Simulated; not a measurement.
**NH− (quartet): from Hartree-Fock to the top rungs at distance N1–H2 = 1.074 Å, 6-31++G****

How much of the correlation energy of NH− (quartet) does each wave-function method recover here?

The runs use an electronic-structure code, Gaussian basis; 6-31++G**, core rule «outside noble gas», up to 1 orbitals frozen.

The runs, in order: UHF; CCSD(T) on ROHF; CCSD(T) on UHF; BCCD(T) on ROHF; CISD as a restricted active space (open shells left free, so some higher excitations enter); CCSDT(Q) on ROHF; CCSDT(Q) on UHF; CASSCF and MRCISD+Q, 7 electrons in 5 orbitals; CASSCF and NEVPT4(SD), 7 electrons in 5 orbitals; CASSCF and NEVPT2, 7 electrons in 5 orbitals; Full CI.

13 further runs of the same task are left out: 12 that didn't finish, 1 set aside as unsound or not needed. Runs told in other sessions of the task aren't counted.

### 1 What is computed

The geometry derives from a PBE0/def2-TZVPD stationary point (not a proven minimum). One bond is set to the value named and the two fragments are kept rigid.

2 atoms, charge -1, spin multiplicity 4.

Atoms are counted from 1 here; the program's logs count them from 0.

Bond lengths: N1–H2 1.074 Å.

In the tables R marks a restricted open-shell determinant and U an unrestricted one; 'valence' is the active space of 7 electrons in 5 orbitals; energies count from the table's Hartree-Fock row.

### 2 UHF

The input, in.yaml:

```yaml
crystal:
  periodic: [false, false, false]
  atoms:
    - {symbol: N, position_ang: [0.000000, 0.000000, 0.000000]}
    - {symbol: H, position_ang: [0.000000, 0.000000, 1.073600]}
basis:
  gaussian: {orbitals: "6-31++G**"}
total_charge: -1
magnetization: {spin_polarized: true, initial_magnetization: 3}
hamiltonian: {xc: hf}
output: {orbitals: {seedname: orbitals}}
```

Started as:

```console
dft run in.yaml --threads 1 --pin off --events-out ev --progress --plain --max-ram 2393MiB
```

The program printed:

```text
Functional definition: HF
  name "HF"
  cite "Fock, Z. Phys. 61, 126 (1930) doi:10.1007/BF01340294"
  parent pbe
  exchange = exact_x
  correlation = 0
233 factors; integrals over basis functions are off by at most 9.2e-4 eV
mean field evaluation 1: about -1488.1982 eV, gradient 2.6e1 eV
mean field evaluation 2: about -1488.1985 eV, gradient 2.6e1 eV
mean field evaluation 4: about -1494.3437 eV, gradient 3.0e0 eV
mean field evaluation 8: about -1494.4926 eV, gradient 4.1e-2 eV
mean field evaluation 16: about -1482.8884 eV, gradient 1.0e1 eV
a density is far from that of the atoms, so the factors are made again for it
241 factors; integrals over basis functions are off by at most 9.1e-4 eV
mean field -1494.49222091 eV, -54.9215761151 hartree, gradient 1.9e-5 eV, S^2 3.765713; 0 other end points of the search recorded, 0 dependent functions left out
reference -1494.49222091 eV, -54.9215761151 hartree; 6, 3 occupied and 19, 22 virtual orbitals, 241 factors
Total energy: -1494.49222091 eV, -54.9215761151 hartree
```

It took 0.12 s on 1 thread of AMD EPYC 7B13, shared host.

From the report: ⟨S²⟩ of the determinant 3.766 (pure quartet: 3.75).

### 3 CCSD(T) on ROHF

The input, in.yaml:

```yaml
crystal:
  periodic: [false, false, false]
  atoms:
    - {symbol: N, position_ang: [0.000000, 0.000000, 0.000000]}
    - {symbol: H, position_ang: [0.000000, 0.000000, 1.073600]}
basis:
  gaussian: {orbitals: "6-31++G**"}
total_charge: -1
magnetization: {spin_polarized: false, initial_magnetization: 3}
correlation: {method: ccsd_t, electrons: outside_noble_gas}
output: {forces: true}
```

Launched as before.

The program printed (excerpt; [...] marks lines left out):

```text
Functional definition: HF
  name "HF"
  cite "Fock, Z. Phys. 61, 126 (1930) doi:10.1007/BF01340294"
  parent pbe
[...]
233 factors; integrals over basis functions are off by at most 9.2e-4 eV
[...]
a density is far from that of the atoms, so the factors are made again for it
241 factors; integrals over basis functions are off by at most 9.1e-4 eV
[...]
mean field -1494.29426018 eV, -54.9143011926 hartree, gradient 2.3e-6 eV, S^2 3.750000; 1 other end points of the search recorded, 0 dependent functions left out
[...]
1 core orbitals not correlated: weight in the atoms' cores, before any rotation towards them, 1.000 or more for the frozen orbitals, at most 0.000 for the correlated occupied ones
reference -1494.29426018 eV, -54.9143011926 hartree; 5, 2 occupied and 19, 22 virtual orbitals, 241 factors
second order -3.10134138 eV of doubles, -0.11805496 eV of singles
cycle   1  -3.62174838 eV  change   -4.0e-1 eV  update   4.2e-2
[...]
cycle  11  -3.76211785 eV  change   -1.9e-7 eV  update   1.1e-6
perturbative correction -0.06039652 eV, -0.0022195313 hartree
[...]
Total energy: -1498.11677455 eV, -55.0547760047 hartree
Atom 0 at     0.000000     0.000000     0.000000 Å, force     0.000000    -0.000000     0.741896 eV/Å
Atom 1 at     0.000000     0.000000     1.073600 Å, force    -0.000000     0.000000    -0.741896 eV/Å
Dipole moment:    -0.000000     0.000000    -1.131051 e Å
```

Wall time 0.73 s (1 thread of AMD EPYC 7B13, shared host).

From the report: correlation -3.8225 eV; T1 0.021; largest double amplitude 0.05.

### 4 CCSD(T) on UHF

in.yaml, as its differences from that of step 3:

```diff
@@ -8,3 +8,3 @@
 total_charge: -1
-magnetization: {spin_polarized: false, initial_magnetization: 3}
+magnetization: {spin_polarized: true, initial_magnetization: 3}
 correlation: {method: ccsd_t, electrons: outside_noble_gas}
```

Same command.

The program printed (excerpt; [...] marks lines left out):

```text
Functional definition: HF
  name "HF"
  cite "Fock, Z. Phys. 61, 126 (1930) doi:10.1007/BF01340294"
  parent pbe
[...]
233 factors; integrals over basis functions are off by at most 9.2e-4 eV
[...]
a density is far from that of the atoms, so the factors are made again for it
241 factors; integrals over basis functions are off by at most 9.1e-4 eV
[...]
mean field -1494.49222091 eV, -54.9215761151 hartree, gradient 2.0e-6 eV, S^2 3.765713; 3 other end points of the search recorded, 0 dependent functions left out
1 core orbitals not correlated: weight in the atoms' cores, before any rotation towards them, 1.000 or more for the frozen orbitals, at most 0.000 for the correlated occupied ones
reference -1494.49222091 eV, -54.9215761151 hartree; 5, 2 occupied and 19, 22 virtual orbitals, 241 factors
second order -3.02087381 eV of doubles, -0.00000000 eV of singles
cycle   1  -3.41204257 eV  change   -3.9e-1 eV  update   4.3e-2
[...]
cycle  11  -3.56750407 eV  change   -5.2e-7 eV  update   1.1e-6
perturbative correction -0.05883869 eV, -0.0021622818 hartree
[...]
Total energy: -1498.11856366 eV, -55.0548417534 hartree
Atom 0 at     0.000000     0.000000     0.000000 Å, force     0.000000    -0.000000     0.741939 eV/Å
Atom 1 at     0.000000     0.000000     1.073600 Å, force    -0.000000     0.000000    -0.741939 eV/Å
Dipole moment:    -0.000000    -0.000000    -1.131364 e Å
```

It took 0.81 s on 1 thread of AMD EPYC 7B13, shared host.

From the report: ⟨S²⟩ of the determinant 3.766 (pure quartet: 3.75); correlation -3.6263 eV; T1 0.016; largest double amplitude 0.05.

### 5 BCCD(T) on ROHF

The input, in.yaml:

```yaml
crystal:
  periodic: [false, false, false]
  atoms:
    - {symbol: N, position_ang: [0.000000, 0.000000, 0.000000]}
    - {symbol: H, position_ang: [0.000000, 0.000000, 1.073600]}
basis:
  gaussian: {orbitals: "6-31++G**"}
total_charge: -1
magnetization: {spin_polarized: false, initial_magnetization: 3}
correlation: {method: bccd_t, electrons: outside_noble_gas}
```

Launched as before.

The program printed (excerpt; [...] marks lines left out):

```text
Functional definition: HF
  name "HF"
  cite "Fock, Z. Phys. 61, 126 (1930) doi:10.1007/BF01340294"
  parent pbe
[...]
233 factors; integrals over basis functions are off by at most 9.2e-4 eV
[...]
a density is far from that of the atoms, so the factors are made again for it
241 factors; integrals over basis functions are off by at most 9.1e-4 eV
[...]
mean field -1494.29426018 eV, -54.9143011926 hartree, gradient 2.3e-6 eV, S^2 3.750000; 1 other end points of the search recorded, 0 dependent functions left out
[...]
1 core orbitals not correlated: weight in the atoms' cores, before any rotation towards them, 1.000 or more for the frozen orbitals, at most 0.000 for the correlated occupied ones
reference -1494.29426018 eV, -54.9143011926 hartree; 5, 2 occupied and 19, 22 virtual orbitals, 241 factors
second order -3.10134138 eV of doubles, -0.11805496 eV of singles
cycle   1  -3.63579864 eV  change   -4.1e-1 eV  update   4.2e-2
[...]
cycle  10  -3.76025879 eV  change   -2.4e-6 eV  update   3.4e-6
perturbative correction -0.06228196 eV, -0.0022888197 hartree
Total energy: -1498.11680092 eV, -55.0547769739 hartree
```

Run time: 0.6 s. Hardware: 1 thread of AMD EPYC 7B13, shared host.

From the report: correlation -3.8225 eV; largest double amplitude 0.05.

### 6 CISD as a restricted active space (open shells left free, so some higher excitations enter)

in.yaml, as its differences from that of step 5:

```diff
@@ -9,2 +9,2 @@
 magnetization: {spin_polarized: false, initial_magnetization: 3}
-correlation: {method: bccd_t, electrons: outside_noble_gas}
+correlation: {active_space: {ras: {orbitals: [2, 3, 19], electrons: 7, max_holes: 2, max_particles: 2}, fixed_orbitals: true}}
```

Same command.

The program printed:

```text
Functional definition: HF
  name "HF"
  cite "Fock, Z. Phys. 61, 126 (1930) doi:10.1007/BF01340294"
  parent pbe
  exchange = exact_x
  correlation = 0
233 factors; integrals over basis functions are off by at most 9.2e-4 eV
mean field evaluation 1: about -1487.3115 eV, gradient 3.7e1 eV
mean field evaluation 2: about -1487.3128 eV, gradient 3.7e1 eV
mean field evaluation 4: about -1494.2421 eV, gradient 3.5e0 eV
mean field evaluation 8: about -1494.2943 eV, gradient 9.2e-4 eV
a density is far from that of the atoms, so the factors are made again for it
241 factors; integrals over basis functions are off by at most 9.1e-4 eV
mean field evaluation 16: about -1494.2943 eV, gradient 2.3e-6 eV
mean field -1494.29426018 eV, -54.9143011926 hartree, gradient 2.3e-6 eV, S^2 3.750000; 1 other end points of the search recorded, 0 dependent functions left out
reference -1494.29426018 eV, -54.9143011926 hartree; 6, 3 occupied and 19, 22 virtual orbitals, 241 factors
state -1497.96916299 eV, -55.0493513800 hartree
Total energy: -1497.96916299 eV, -55.0493513800 hartree
```

It took 0.81 s on 1 thread of AMD EPYC 7B13, shared host.

From the report: 5,540 determinants.

### 7 CCSDT(Q) on ROHF

in.yaml, as its differences from that of step 6:

```diff
@@ -9,2 +9,2 @@
 magnetization: {spin_polarized: false, initial_magnetization: 3}
-correlation: {active_space: {ras: {orbitals: [2, 3, 19], electrons: 7, max_holes: 2, max_particles: 2}, fixed_orbitals: true}}
+correlation: {method: ccsdt_q, electrons: outside_noble_gas}
```

The command is unchanged.

The program printed (excerpt; [...] marks lines left out):

```text
Functional definition: HF
  name "HF"
  cite "Fock, Z. Phys. 61, 126 (1930) doi:10.1007/BF01340294"
  parent pbe
[...]
384 factors; integrals over basis functions are off by at most 1.4e-7 eV
[...]
a density is far from that of the atoms, so the factors are made again for it
388 factors; integrals over basis functions are off by at most 1.4e-7 eV
[...]
mean field -1494.29426171 eV, -54.9143012487 hartree, gradient 3.1e-6 eV, S^2 3.750000; 1 other end points of the search recorded, 0 dependent functions left out
[...]
1 core orbitals not correlated: weight in the atoms' cores, before any rotation towards them, 1.000 or more for the frozen orbitals, at most 0.000 for the correlated occupied ones
reference -1494.29426171 eV, -54.9143012487 hartree; 5, 2 occupied and 19, 22 virtual orbitals, 388 factors
second order -3.10135293 eV of doubles, -0.11805487 eV of singles
cycle   1  -3.62175378 eV  change   -4.0e-1 eV  update   4.6e-2
[...]
cycle  15  -3.83385256 eV  change    4.5e-7 eV  update   2.4e-7
perturbative correction -0.00386378 eV, -0.0001419914 hartree
Total energy: -1498.13197805 eV, -55.0553347232 hartree
```

It took 2.6 s on 1 thread of AMD EPYC 7B13, shared host.

From the report: correlation -3.8377 eV; T1 0.022; largest double amplitude 0.05.

(Continued in part 2 of 2.)
